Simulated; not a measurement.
# CHBN (doublet): PBE, BLYP, r2SCAN, B97M-V, PBE0, B3LYP, wB97M-V, B2PLYP over vertical spin and charge gaps, def2-QZVPP

Aim: run CHBN (doublet) with these functionals over vertical spin and charge gaps, and hold them against the top wave-function level at the same points.

Method: def2-QZVPP, all electrons in the functionals, frozen cores in the correlation of double hybrids and RPA; program: unnamed code, Gaussian basis.

To be run: PBE, BLYP, r2SCAN, B97M-V, PBE0, B3LYP, wB97M-V, B2PLYP, at charge 0, doublet; charge 0, quartet; charge 1, singlet; charge 1, triplet.

2 further runs of the same task are left out: 2 set aside as unsound or not needed.

**1. The geometry**

The geometry is a PBE0/def2-TZVP stationary point (not a proven minimum).

4 atoms, charge 0, spin multiplicity 2.

Atoms are counted from 1 here; the program's logs count them from 0.

Bond lengths: B1–C2 1.436 Å, B1–H4 1.169 Å, C2–N3 1.171 Å. Angles: C2–B1–H4 180.0°, B1–C2–N3 180.0°.

As a file:

```
B     0.0000    0.0000    0.7186
C     0.0000    0.0000   -0.7172
N     0.0000    0.0000   -1.8886
H     0.0000    0.0000    1.8872
```

No dispersion term is added; B97M-V, wB97M-V hold VV10 nonlocal correlation. B3LYP takes the VWN-RPA correlation.

The geometry shown and the zero of energy belong to the point charge 0, doublet. The yardstick, UCCSD(T), and other wave-function levels (R restricted, U unrestricted, valence and pair active spaces) come from earlier runs.

**2. PBE, charge 0, doublet**

in.yaml

```yaml
crystal:
  periodic: [false, false, false]
  atoms:
    - {symbol: B, position_ang: [0.000000, 0.000000, 0.718600]}
    - {symbol: C, position_ang: [0.000000, 0.000000, -0.717200]}
    - {symbol: N, position_ang: [0.000000, 0.000000, -1.888600]}
    - {symbol: H, position_ang: [0.000000, 0.000000, 1.887200]}
basis:
  gaussian: {orbitals: "def2-QZVPP.json"}
magnetization: {spin_polarized: true, initial_magnetization: 1}
hamiltonian: {xc: {name: PBE}}
output: {orbitals: {seedname: orbitals}}
```

Started as:

```console
$ dft run in.yaml --threads 1 --pin off --events-out ev --progress --plain --max-ram 2393MiB
```

The program printed, cut to the lines that bear on the results:

```text
Functional definition: PBE
  name "PBE"
  cite "Perdew, Burke & Ernzerhof, Phys. Rev. Lett. 77, 3865 (1996) doi:10.1103/PhysRevLett.77.3865"
  parent pbe
[...]
597 factors; their error is unknown
[...]
mean field -3213.45318362 eV, -118.0922263412 hartree, gradient 2.6e-5 eV, S^2 0.756696; 1 other end points of the search recorded, 0 dependent functions left out
reference -3213.45322879 eV, -118.0922280010 hartree; 10, 9 occupied and 191, 192 virtual orbitals, 597 factors
Total energy: -3213.45322879 eV, -118.0922280010 hartree
```

It took 4.6 s on 1 thread of Arm Neoverse V2, shared host; peak memory 0.28 GiB.

From the report: ⟨S²⟩ of the determinant 0.757 (pure doublet: 0.75).

**3. PBE, charge 0, quartet**

in.yaml: that of step 2 with these lines changed.

```diff
@@ -9,3 +9,3 @@
   gaussian: {orbitals: "def2-QZVPP.json"}
-magnetization: {spin_polarized: true, initial_magnetization: 1}
+magnetization: {spin_polarized: true, initial_magnetization: 3}
 hamiltonian: {xc: {name: PBE}}
```

The command is unchanged.

The program printed, cut to the lines that bear on the results:

```text
Functional definition: PBE
  name "PBE"
  cite "Perdew, Burke & Ernzerhof, Phys. Rev. Lett. 77, 3865 (1996) doi:10.1103/PhysRevLett.77.3865"
  parent pbe
[...]
597 factors; their error is unknown
[...]
mean field -3209.27852411 eV, -117.9388104341 hartree, gradient 5.0e-6 eV, S^2 3.760554; 7 other end points of the search recorded, 0 dependent functions left out
reference -3209.27857119 eV, -117.9388121642 hartree; 11, 8 occupied and 190, 193 virtual orbitals, 597 factors
Total energy: -3209.27857119 eV, -117.9388121642 hartree
```

It took 17 s on 1 thread of Arm Neoverse V2, shared host; peak memory 0.38 GiB.

From the report: ⟨S²⟩ of the determinant 3.761 (pure quartet: 3.75).

From charge 0, doublet: +4.175 eV.

**4. PBE, charge 1, singlet**

in.yaml: that of step 3 with these lines changed.

```diff
@@ -9,3 +9,4 @@
   gaussian: {orbitals: "def2-QZVPP.json"}
-magnetization: {spin_polarized: true, initial_magnetization: 3}
+total_charge: 1
+magnetization: {spin_polarized: true, initial_magnetization: 0}
 hamiltonian: {xc: {name: PBE}}
```

Same command.

The program printed, cut to the lines that bear on the results:

```text
Functional definition: PBE
  name "PBE"
  cite "Perdew, Burke & Ernzerhof, Phys. Rev. Lett. 77, 3865 (1996) doi:10.1103/PhysRevLett.77.3865"
  parent pbe
[...]
597 factors; their error is unknown
[...]
mean field -3204.68631812 eV, -117.7700499764 hartree, gradient 2.0e-5 eV, S^2 0.000000; 0 other end points of the search recorded, 0 dependent functions left out
reference -3204.68635114 eV, -117.7700511900 hartree; 9, 9 occupied and 192, 192 virtual orbitals, 597 factors
Total energy: -3204.68635114 eV, -117.7700511900 hartree
```

It took 3.5 s on 1 thread of Arm Neoverse V2, shared host; peak memory 0.28 GiB.

From the report: ⟨S²⟩ of the determinant 0.000 (pure singlet: 0.00).

From charge 0, doublet: +8.767 eV.

**5. PBE, charge 1, triplet**

in.yaml: that of step 4 with these lines changed.

```diff
@@ -10,3 +10,3 @@
 total_charge: 1
-magnetization: {spin_polarized: true, initial_magnetization: 0}
+magnetization: {spin_polarized: true, initial_magnetization: 2}
 hamiltonian: {xc: {name: PBE}}
```

Same command.

The program printed, cut to the lines that bear on the results:

```text
Functional definition: PBE
  name "PBE"
  cite "Perdew, Burke & Ernzerhof, Phys. Rev. Lett. 77, 3865 (1996) doi:10.1103/PhysRevLett.77.3865"
  parent pbe
[...]
597 factors; their error is unknown
[...]
mean field -3200.57616216 eV, -117.6190045310 hartree, gradient 7.0e-6 eV, S^2 2.005346; 11 other end points of the search recorded, 0 dependent functions left out
reference -3200.57620067 eV, -117.6190059462 hartree; 10, 8 occupied and 191, 193 virtual orbitals, 597 factors
Total energy: -3200.57620067 eV, -117.6190059462 hartree
```

Run time: 30 s. Hardware: 1 thread of Arm Neoverse V2, shared host; peak memory 0.4 GiB.

From the report: ⟨S²⟩ of the determinant 2.005 (pure triplet: 2.00).

From charge 0, doublet: +12.877 eV.

**6. BLYP, charge 0, doublet**

in.yaml: that of step 5 with these lines changed.

```diff
@@ -9,5 +9,3 @@
   gaussian: {orbitals: "def2-QZVPP.json"}
-total_charge: 1
-magnetization: {spin_polarized: true, initial_magnetization: 2}
-hamiltonian: {xc: {name: PBE}}
-output: {orbitals: {seedname: orbitals}}
+magnetization: {spin_polarized: true, initial_magnetization: 1}
+hamiltonian: {xc: {name: BLYP}}
```

Launched as before.

The program printed, cut to the lines that bear on the results:

```text
Functional definition: BLYP
  name "BLYP"
  cite "Becke, Phys. Rev. A 38, 3098 (1988) doi:10.1103/PhysRevA.38.3098"
  cite "Lee, Yang & Parr, Phys. Rev. B 37, 785 (1988) doi:10.1103/PhysRevB.37.785"
[...]
597 factors; their error is unknown
[...]
mean field -3216.99995568 eV, -118.2225678104 hartree, gradient 2.1e-5 eV, S^2 0.755843; 1 other end points of the search recorded, 0 dependent functions left out
reference -3217.00025848 eV, -118.2225789382 hartree; 10, 9 occupied and 191, 192 virtual orbitals, 597 factors
Total energy: -3217.00025848 eV, -118.2225789382 hartree
```

Wall time 5 s (1 thread of Arm Neoverse V2, shared host); peak memory 0.28 GiB.

From the report: ⟨S²⟩ of the determinant 0.756 (pure doublet: 0.75).

**7. BLYP, charge 0, quartet**

in.yaml: that of step 6 with these lines changed.

```diff
@@ -9,3 +9,3 @@
   gaussian: {orbitals: "def2-QZVPP.json"}
-magnetization: {spin_polarized: true, initial_magnetization: 1}
+magnetization: {spin_polarized: true, initial_magnetization: 3}
 hamiltonian: {xc: {name: BLYP}}
```

Same command.

The program printed, cut to the lines that bear on the results:

```text
Functional definition: BLYP
  name "BLYP"
  cite "Becke, Phys. Rev. A 38, 3098 (1988) doi:10.1103/PhysRevA.38.3098"
  cite "Lee, Yang & Parr, Phys. Rev. B 37, 785 (1988) doi:10.1103/PhysRevB.37.785"
[...]
597 factors; their error is unknown
[...]
mean field -3212.70447333 eV, -118.0647117455 hartree, gradient 6.5e-6 eV, S^2 3.758468; 7 other end points of the search recorded, 0 dependent functions left out
reference -3212.70477940 eV, -118.0647229934 hartree; 11, 8 occupied and 190, 193 virtual orbitals, 597 factors
Total energy: -3212.70477940 eV, -118.0647229934 hartree
```

It took 17 s on 1 thread of Arm Neoverse V2, shared host; peak memory 0.37 GiB.

From the report: ⟨S²⟩ of the determinant 3.758 (pure quartet: 3.75).

From charge 0, doublet: +4.295 eV.

**8. BLYP, charge 1, singlet**

in.yaml: that of step 7 with these lines changed.

```diff
@@ -9,3 +9,4 @@
   gaussian: {orbitals: "def2-QZVPP.json"}
-magnetization: {spin_polarized: true, initial_magnetization: 3}
+total_charge: 1
+magnetization: {spin_polarized: true, initial_magnetization: 0}
 hamiltonian: {xc: {name: BLYP}}
```

Launched as before.

The program printed, cut to the lines that bear on the results:

```text
Functional definition: BLYP
  name "BLYP"
  cite "Becke, Phys. Rev. A 38, 3098 (1988) doi:10.1103/PhysRevA.38.3098"
  cite "Lee, Yang & Parr, Phys. Rev. B 37, 785 (1988) doi:10.1103/PhysRevB.37.785"
[...]
597 factors; their error is unknown
[...]
mean field -3208.40847388 eV, -117.9068366777 hartree, gradient 2.7e-5 eV, S^2 0.000000; 0 other end points of the search recorded, 0 dependent functions left out
reference -3208.40873668 eV, -117.9068463356 hartree; 9, 9 occupied and 192, 192 virtual orbitals, 597 factors
Total energy: -3208.40873668 eV, -117.9068463356 hartree
```

It took 3.9 s on 1 thread of Arm Neoverse V2, shared host; peak memory 0.28 GiB.

From the report: ⟨S²⟩ of the determinant 0.000 (pure singlet: 0.00).

From charge 0, doublet: +8.592 eV.

**9. BLYP, charge 1, triplet**

in.yaml: that of step 8 with these lines changed.

```diff
@@ -10,3 +10,3 @@
 total_charge: 1
-magnetization: {spin_polarized: true, initial_magnetization: 0}
+magnetization: {spin_polarized: true, initial_magnetization: 2}
 hamiltonian: {xc: {name: BLYP}}
```

Same command.

The program printed, cut to the lines that bear on the results:

```text
Functional definition: BLYP
  name "BLYP"
  cite "Becke, Phys. Rev. A 38, 3098 (1988) doi:10.1103/PhysRevA.38.3098"
  cite "Lee, Yang & Parr, Phys. Rev. B 37, 785 (1988) doi:10.1103/PhysRevB.37.785"
[...]
597 factors; their error is unknown
[...]
mean field -3204.23560115 eV, -117.7534864335 hartree, gradient 5.2e-6 eV, S^2 2.004432; 14 other end points of the search recorded, 0 dependent functions left out
reference -3204.23587426 eV, -117.7534964701 hartree; 10, 8 occupied and 191, 193 virtual orbitals, 597 factors
Total energy: -3204.23587426 eV, -117.7534964701 hartree
```

Run time: 29 s. Hardware: 1 thread of Arm Neoverse V2, shared host; peak memory 0.4 GiB.

From the report: ⟨S²⟩ of the determinant 2.004 (pure triplet: 2.00).

From charge 0, doublet: +12.764 eV.

**10. r2SCAN, charge 0, doublet**

in.yaml: that of step 9 with these lines changed.

```diff
@@ -9,4 +9,3 @@
   gaussian: {orbitals: "def2-QZVPP.json"}
-total_charge: 1
-magnetization: {spin_polarized: true, initial_magnetization: 2}
-hamiltonian: {xc: {name: BLYP}}
+magnetization: {spin_polarized: true, initial_magnetization: 1}
+hamiltonian: {xc: {name: r2SCAN}}
```

Launched as before.

The program printed, cut to the lines that bear on the results:

```text
Functional definition: r2SCAN
  name "r2SCAN"
  cite "Furness, Kaplan, Ning, Perdew & Sun, J. Phys. Chem. Lett. 11, 8208 (2020) doi:10.1021/acs.jpclett.0c02405"
  cite "Furness, Kaplan, Ning, Perdew & Sun, J. Phys. Chem. Lett. 11, 9248 (2020) doi:10.1021/acs.jpclett.0c03077"
  parent r2scan
[...]
597 factors; their error is unknown
[...]
mean field -3215.72135558 eV, -118.1755801233 hartree, gradient 7.1e-6 eV, S^2 0.766846; 1 other end points of the search recorded, 0 dependent functions left out
reference -3215.72137248 eV, -118.1755807444 hartree; 10, 9 occupied and 191, 192 virtual orbitals, 597 factors
Total energy: -3215.72137248 eV, -118.1755807444 hartree
```

Run time: 11 s. Hardware: 1 thread of Arm Neoverse V2, shared host; peak memory 0.32 GiB.

From the report: ⟨S²⟩ of the determinant 0.767 (pure doublet: 0.75).

**11. r2SCAN, charge 0, quartet**

in.yaml: that of step 10 with these lines changed.

```diff
@@ -9,3 +9,3 @@
   gaussian: {orbitals: "def2-QZVPP.json"}
-magnetization: {spin_polarized: true, initial_magnetization: 1}
+magnetization: {spin_polarized: true, initial_magnetization: 3}
 hamiltonian: {xc: {name: r2SCAN}}
```

The command is unchanged.

The program printed, cut to the lines that bear on the results:

```text
Functional definition: r2SCAN
  name "r2SCAN"
  cite "Furness, Kaplan, Ning, Perdew & Sun, J. Phys. Chem. Lett. 11, 8208 (2020) doi:10.1021/acs.jpclett.0c02405"
  cite "Furness, Kaplan, Ning, Perdew & Sun, J. Phys. Chem. Lett. 11, 9248 (2020) doi:10.1021/acs.jpclett.0c03077"
  parent r2scan
[...]
597 factors; their error is unknown
[...]
mean field -3211.77987040 eV, -118.0307332148 hartree, gradient 1.1e-5 eV, S^2 3.773786; 6 other end points of the search recorded, 0 dependent functions left out
reference -3211.77988835 eV, -118.0307338741 hartree; 11, 8 occupied and 190, 193 virtual orbitals, 597 factors
Total energy: -3211.77988835 eV, -118.0307338741 hartree
```

It took 26 s on 1 thread of Arm Neoverse V2, shared host; peak memory 0.4 GiB.

From the report: ⟨S²⟩ of the determinant 3.774 (pure quartet: 3.75).

From charge 0, doublet: +3.941 eV.

**12. r2SCAN, charge 1, singlet**

in.yaml: that of step 11 with these lines changed.

```diff
@@ -9,3 +9,4 @@
   gaussian: {orbitals: "def2-QZVPP.json"}
-magnetization: {spin_polarized: true, initial_magnetization: 3}
+total_charge: 1
+magnetization: {spin_polarized: true, initial_magnetization: 0}
 hamiltonian: {xc: {name: r2SCAN}}
```

Same command.

The program printed, cut to the lines that bear on the results:

```text
Functional definition: r2SCAN
  name "r2SCAN"
  cite "Furness, Kaplan, Ning, Perdew & Sun, J. Phys. Chem. Lett. 11, 8208 (2020) doi:10.1021/acs.jpclett.0c02405"
  cite "Furness, Kaplan, Ning, Perdew & Sun, J. Phys. Chem. Lett. 11, 9248 (2020) doi:10.1021/acs.jpclett.0c03077"
  parent r2scan
[...]
597 factors; their error is unknown
[...]
mean field -3206.81096719 eV, -117.8481293898 hartree, gradient 6.8e-5 eV, S^2 0.000000; 0 other end points of the search recorded, 0 dependent functions left out
reference -3206.81097892 eV, -117.8481298208 hartree; 9, 9 occupied and 192, 192 virtual orbitals, 597 factors
Total energy: -3206.81097892 eV, -117.8481298208 hartree
```

Run time: 6.5 s. Hardware: 1 thread of Arm Neoverse V2, shared host; peak memory 0.32 GiB.

From the report: ⟨S²⟩ of the determinant 0.000 (pure singlet: 0.00).

From charge 0, doublet: +8.910 eV.

**13. r2SCAN, charge 1, triplet**

in.yaml: that of step 12 with these lines changed.

```diff
@@ -10,3 +10,3 @@
 total_charge: 1
-magnetization: {spin_polarized: true, initial_magnetization: 0}
+magnetization: {spin_polarized: true, initial_magnetization: 2}
 hamiltonian: {xc: {name: r2SCAN}}
```

The command is unchanged.

The program printed, cut to the lines that bear on the results:

```text
Functional definition: r2SCAN
  name "r2SCAN"
  cite "Furness, Kaplan, Ning, Perdew & Sun, J. Phys. Chem. Lett. 11, 8208 (2020) doi:10.1021/acs.jpclett.0c02405"
  cite "Furness, Kaplan, Ning, Perdew & Sun, J. Phys. Chem. Lett. 11, 9248 (2020) doi:10.1021/acs.jpclett.0c03077"
  parent r2scan
[...]
597 factors; their error is unknown
[...]
mean field -3203.03869603 eV, -117.7095009815 hartree, gradient 1.3e-5 eV, S^2 2.010884; 10 other end points of the search recorded, 0 dependent functions left out
reference -3203.03870893 eV, -117.7095014555 hartree; 10, 8 occupied and 191, 193 virtual orbitals, 597 factors
Total energy: -3203.03870893 eV, -117.7095014555 hartree
```

It took 40 s on 1 thread of Arm Neoverse V2, shared host; peak memory 0.4 GiB.

From the report: ⟨S²⟩ of the determinant 2.011 (pure triplet: 2.00).

From charge 0, doublet: +12.683 eV.

[end of part 1 of 3]
